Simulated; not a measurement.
Data sheet: BiClO (DFT)

BiClO:
```xyz
6
Lattice="3.8941 0.0000 0.0000 0.0000 3.8941 0.0000 0.0000 0.0000 7.5785" Properties=species:S:1:pos:R:3 pbc="T T T"
Bi     0.0000     1.9470     6.3226
Bi     1.9470     0.0000     1.2560
Cl     1.9470     0.0000     4.9659
Cl     0.0000     1.9470     2.6126
O      0.0000     0.0000     0.0000
O      1.9470     1.9470     0.0000
```

Space group P4/nmm (No. 129); conventional cell a = b = 3.894 Å, c = 7.579 Å, α = β = γ = 90.00°.

Method: the unnamed program at the r²SCAN level (PAW). Structure relaxed to zero pressure with the same functional. Other levels are named where they apply.

**Cell and energy**

```
Quantity                                                      Result
-----------------------------------------------------  -------------
Volume per atom                                             19.15 Å³
Density                                                   7.53 g/cm³
Formation energy from the elements (no fitted shifts)  -1.36 eV/atom
```

**Electronic structure**

```
Property                                                                   Result
----------------------------------------  ---------------------------------------
Band gap                                                       2.99 eV (indirect)
Valence-band maximum                      on the Z–R line, 83 % of the way from Z
Conduction-band minimum                                                      at Z
Smallest direct gap on the standard path                                  3.43 eV
```

Measured values beside these (the calculation is for a static lattice, so differences also hold thermal and zero-point effects unless the basis says static lattice):

```tsv
quantity	measured	r²SCAN	basis and source
gap (eV)	3.32	2.99 (no spin–orbit coupling)	optical gap; temperature not stated; as given in Zhao Ran, Xinjiang Wang, Yuwei Li et al., npj Computational Materials (2018), arXiv:1808.07618
ΔH_f (eV/atom)	-1.27	-1.36	room temperature; 298 K; as given in CRC Handbook of Chemistry and Physics, Standard Thermodynamic Properties of Chemical Substances
```

The workflow started from a Materials Project entry (that database holds measured and hypothetical structures alike); the Crystallography Open Database files this formula in space group No. 129, but the cells were not matched. Its standing as an ambient phase is unchecked. The r²SCAN relaxation kept the symmetry of its start; whether a distortion lowers the energy is not shown. A crystal of weakly bound layers computed without a dispersion correction: the cell and the soft elastic constants depend strongly on that. The references are the lowest solids computed at this level, not always the standard phases (solids in place of the gases). Scalar-relativistic: spin–orbit coupling is off unless named, which matters more the heavier the elements.

Potentials: the later of the program's two PAW sets.
